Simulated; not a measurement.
# SiPH₃ (singlet): one geometry, many settings at a displaced geometry (v2)

Aim: run SiPH₃ (singlet) at one geometry under a spread of methods and options, and see what each costs and gives.

Computed with an electronic-structure code, Gaussian basis. Level: the settings change from run to run.

9 further runs of the same task are left out: 9 set aside as unsound or not needed. Runs told in other sessions of the task aren't counted.

### 1 The geometry

The geometry is a PBE0/def2-TZVP stationary point (not a proven minimum) with its atoms shifted at random (size 0.100 Å).

5 atoms, charge 0, spin multiplicity 1.

Atoms are counted from 1 here; the program's logs count them from 0.

Bond lengths: Si1–P2 2.159 Å, Si1–H3 1.547 Å, P2–H4 1.405 Å, P2–H5 1.348 Å. Angles: P2–Si1–H3 88.3°, Si1–P2–H4 118.9°, Si1–P2–H5 120.4°, H4–P2–H5 104.2°.

### 2 CCSD(T) on RHF/cc-pVDZ

The input, in.yaml:

```yaml
crystal:
  periodic: [false, false, false]
  atoms:
    - {symbol: Si, position_ang: [0.043138, 0.080644, 1.167062]}
    - {symbol: P, position_ang: [-0.005619, -0.019775, -0.989255]}
    - {symbol: H, position_ang: [0.014692, -1.466330, 1.192738]}
    - {symbol: H, position_ang: [-0.525213, -1.171266, -1.604627]}
    - {symbol: H, position_ang: [-0.518830, 0.998201, -1.707871]}
basis:
  gaussian: {orbitals: cc-pVDZ, fitting: {mean_field: def2-universal-jkfit}}
magnetization: {spin_polarized: false}
correlation: {method: ccsd_t, electrons: valence}
```

Command:

```bash
$ dft run in.yaml --threads 1 --pin off --events-out ev --progress --plain --max-ram 2393MiB
```

The log of the run:

```text
Functional definition: HF
  name "HF"
  cite "Fock, Z. Phys. 61, 126 (1930) doi:10.1007/BF01340294"
  parent pbe
  exchange = exact_x
  correlation = 0
310 factors; integrals over basis functions are off by at most 3.9e-1 eV
mean field evaluation 1: about -17179.2762 eV, gradient 1.1e1 eV
mean field evaluation 2: about -17179.9186 eV, gradient 3.3e0 eV
mean field evaluation 4: about -17180.0068 eV, gradient 2.7e-1 eV
mean field evaluation 8: about -17179.9184 eV, gradient 3.3e0 eV
mean field -17180.00793945 eV, -631.3536467471 hartree, gradient 3.0e-6 eV, S^2 0.000000; 0 other end points of the search recorded, 0 dependent functions left out
10 core orbitals not correlated: weight in the atoms' cores, before any rotation towards them, 1.000 or more for the frozen orbitals, at most 0.000 for the correlated occupied ones
reference -17180.00793945 eV, -631.3536467471 hartree; 6, 6 occupied and 35, 35 virtual orbitals, 310 factors
second order -5.74326375 eV of doubles, -0.00000000 eV of singles
cycle   1  -6.52634388 eV  change   -7.8e-1 eV  update   8.4e-2
cycle   2  -6.83478299 eV  change   -3.1e-1 eV  update   3.1e-2
cycle   3  -6.87696955 eV  change   -4.2e-2 eV  update   1.4e-2
cycle   4  -6.87322961 eV  change    3.7e-3 eV  update   6.0e-3
cycle   5  -6.87236632 eV  change    8.6e-4 eV  update   2.4e-3
cycle   6  -6.87221310 eV  change    1.5e-4 eV  update   9.2e-4
cycle   7  -6.87232372 eV  change   -1.1e-4 eV  update   3.3e-4
cycle   8  -6.87237126 eV  change   -4.8e-5 eV  update   1.1e-4
cycle   9  -6.87234300 eV  change    2.8e-5 eV  update   4.0e-5
cycle  10  -6.87234430 eV  change   -1.3e-6 eV  update   1.8e-5
cycle  11  -6.87234912 eV  change   -4.8e-6 eV  update   8.2e-6
perturbative correction -0.23857383 eV, -0.0087674264 hartree
Total energy: -17187.11886240 eV, -631.6149683456 hartree
```

It took 0.45 s on 1 thread of Arm Neoverse V1, shared host.

From the report: correlation -7.1109 eV; T1 0.020; largest double amplitude 0.08.

### 3 CCSD(T) on RHF/cc-pVDZ

in.yaml: that of step 2 with these lines changed.

```diff
@@ -9,4 +9,5 @@
 basis:
-  gaussian: {orbitals: cc-pVDZ, fitting: {mean_field: def2-universal-jkfit}}
+  gaussian: {orbitals: cc-pVDZ, point_charges: [{charge: -0.50, position_ang: [4.700, 0.895, -0.805]}]}
 magnetization: {spin_polarized: false}
-correlation: {method: ccsd_t, electrons: valence}
+correlation: {method: ccsd_t, electrons: outside_noble_gas}
+accuracy: high
```

The command is unchanged.

The log of the run, shortened:

```text
Functional definition: HF
  name "HF"
  cite "Fock, Z. Phys. 61, 126 (1930) doi:10.1007/BF01340294"
  parent pbe
[...]
1134 factors; integrals over basis functions are off by at most 3.7e-9 eV
[...]
mean field -17179.98029839 eV, -631.3526309570 hartree, gradient 2.1e-8 eV, S^2 0.000000; 0 other end points of the search recorded, 0 dependent functions left out
10 core orbitals not correlated: weight in the atoms' cores, before any rotation towards them, 1.000 or more for the frozen orbitals, at most 0.000 for the correlated occupied ones
reference -17179.98029839 eV, -631.3526309570 hartree; 6, 6 occupied and 35, 35 virtual orbitals, 1134 factors
second order -5.75683655 eV of doubles, -0.00000000 eV of singles
cycle   1  -6.53570440 eV  change   -7.8e-1 eV  update   8.4e-2
[...]
cycle  24  -6.88073567 eV  change   6.4e-10 eV  update  9.7e-10
perturbative correction -0.24022965 eV, -0.0088282770 hartree
Total energy: -17187.10126372 eV, -631.6143216059 hartree
```

It took 2 s on 1 thread of Arm Neoverse V1, shared host.

From the report: correlation -7.1210 eV; T1 0.021; largest double amplitude 0.08.

### 4 CCSDT on RHF/cc-pVDZ

in.yaml: that of step 3 with these lines changed.

```diff
@@ -9,5 +9,6 @@
 basis:
-  gaussian: {orbitals: cc-pVDZ, point_charges: [{charge: -0.50, position_ang: [4.700, 0.895, -0.805]}]}
+  gaussian: {orbitals: cc-pVDZ}
 magnetization: {spin_polarized: false}
-correlation: {method: ccsd_t, electrons: outside_noble_gas}
-accuracy: high
+correlation: {method: ccsdt, electrons: valence}
+scf: {lower_state_search: off}
+output: {forces: true}
```

Same command.

The log of the run, shortened:

```text
Functional definition: HF
  name "HF"
  cite "Fock, Z. Phys. 61, 126 (1930) doi:10.1007/BF01340294"
  parent pbe
[...]
986 factors; integrals over basis functions are off by at most 2.1e-7 eV
[...]
mean field -17180.00790380 eV, -631.3536454371 hartree, gradient 1.9e-6 eV, S^2 0.000000; 0 other end points of the search recorded, 0 dependent functions left out
10 core orbitals not correlated: weight in the atoms' cores, before any rotation towards them, 1.000 or more for the frozen orbitals, at most 0.000 for the correlated occupied ones
reference -17180.00790380 eV, -631.3536454371 hartree; 6, 6 occupied and 35, 35 virtual orbitals, 986 factors
second order -5.75173776 eV of doubles, -0.00000000 eV of singles
cycle   1  -6.53024792 eV  change   -7.8e-1 eV  update   9.5e-2
[...]
cycle  16  -7.14938655 eV  change    1.3e-6 eV  update   6.4e-7
[...]
Total energy: -17187.15729035 eV, -631.6163805467 hartree
Atom 0 at     0.043138     0.080644     1.167062 Å, force    -0.092026    -0.058763     0.642173 eV/Å
Atom 1 at    -0.005619    -0.019775    -0.989255 Å, force     0.767602    -1.416264     0.460381 eV/Å
Atom 2 at     0.014692    -1.466330     1.192738 Å, force     0.103556     0.222822    -0.048206 eV/Å
Atom 3 at    -0.525213    -1.171266    -1.604627 Å, force    -0.143823    -0.129378    -0.177626 eV/Å
Atom 4 at    -0.518830     0.998201    -1.707871 Å, force    -0.635309     1.381583    -0.876721 eV/Å
Dipole moment:    -0.144057    -0.022067    -0.242947 e Å
Checks for a lower state left out: starts, cluster_reference, orbital_swaps, neighbouring_geometries, increment
```

Run time: 41 s. Hardware: 1 thread of Arm Neoverse V1, shared host; peak memory 0.34 GiB.

From the report: correlation -7.1494 eV; T1 0.022; largest double amplitude 0.10.

### 5 CCSDT(Q) on RHF/6-31G*

in.yaml: that of step 4 with these lines changed.

```diff
@@ -9,6 +9,6 @@
 basis:
-  gaussian: {orbitals: cc-pVDZ}
+  gaussian: {orbitals: "6-31G*", point_charges: [{charge: -0.50, position_ang: [4.064, 0.228, 0.353]}]}
 magnetization: {spin_polarized: false}
-correlation: {method: ccsdt, electrons: valence}
-scf: {lower_state_search: off}
+correlation: {method: ccsdt_q, electrons: outside_noble_gas}
+scf: {omitted_lower_state_checks: [cluster_reference]}
 output: {forces: true}
```

Same command.

The log of the run, shortened:

```text
Functional definition: HF
  name "HF"
  cite "Fock, Z. Phys. 61, 126 (1930) doi:10.1007/BF01340294"
  parent pbe
[...]
794 factors; integrals over basis functions are off by at most 1.8e-7 eV
[...]
mean field -17178.96037828 eV, -631.3151495841 hartree, gradient 3.3e-6 eV, S^2 0.000000; 0 other end points of the search recorded, 0 dependent functions left out
10 core orbitals not correlated: weight in the atoms' cores, before any rotation towards them, 1.000 or more for the frozen orbitals, at most 0.000 for the correlated occupied ones
reference -17178.96037828 eV, -631.3151495841 hartree; 6, 6 occupied and 28, 28 virtual orbitals, 794 factors
second order -4.77719782 eV of doubles, -0.00000000 eV of singles
cycle   1  -5.47805118 eV  change   -7.0e-1 eV  update   9.5e-2
[...]
cycle  16  -6.06990166 eV  change    1.1e-6 eV  update   5.0e-7
perturbative correction -0.01199148 eV, -0.0004406786 hartree
[...]
Total energy: -17185.04227142 eV, -631.5386550345 hartree
Atom 0 at     0.043138     0.080644     1.167062 Å, force    -0.057944    -0.070033     0.289507 eV/Å
Atom 1 at    -0.005619    -0.019775    -0.989255 Å, force     0.728176    -1.389426     0.716521 eV/Å
Atom 2 at     0.014692    -1.466330     1.192738 Å, force     0.103577     0.225619    -0.041418 eV/Å
Atom 3 at    -0.525213    -1.171266    -1.604627 Å, force    -0.122244    -0.057115    -0.158341 eV/Å
Atom 4 at    -0.518830     0.998201    -1.707871 Å, force    -0.632144     1.297832    -0.827031 eV/Å
Dipole moment:    -0.036436    -0.038434    -0.215231 e Å
Checks for a lower state left out: cluster_reference
```

It took 72 s on 1 thread of Arm Neoverse V1, shared host; peak memory 0.5 GiB.

From the report: correlation -6.0819 eV; T1 0.024; largest double amplitude 0.10.

### 6 The runs in one table

Where basis and cores are those of an earlier RCCSDT(Q)/cc-pVDZ run (-17187.1745 eV), and the records show the same count of frozen orbitals and kind of state, the miss against it is given; a blank cell means that this couldn't be shown.

```
                                         level         correlated  functions  energy (eV)  from RCCSDT(Q) (meV)    time
                        CCSD(T) on RHF/cc-pVDZ            valence         51  -17187.1189                  55.6  0.45 s
CCSD(T) on RHF/cc-pVDZ (beside a point charge)  outside noble gas         51  -17187.1013                           2 s
                          CCSDT on RHF/cc-pVDZ            valence         51  -17187.1573                  17.2    41 s
CCSDT(Q) on RHF/6-31G* (beside a point charge)  outside noble gas         44  -17185.0423                          72 s
```

### 7 Summary of results

| quantity | value |
| --- | --- |
| runs | 4 |
| quickest | CCSD(T) on RHF/cc-pVDZ, 0.45 s |
| slowest | CCSDT(Q) on RHF/6-31G* (beside a point charge), 72 s |

Total energies in different bases, with other cores or another treatment of relativity can't be set against each other. CCSDT(Q) on RHF/6-31G* (beside a point charge) took 160 times as long as CCSD(T) on RHF/cc-pVDZ; the jobs differ in more than the method. Among the correlated runs with a miss given, it spans +17 to +56 meV.
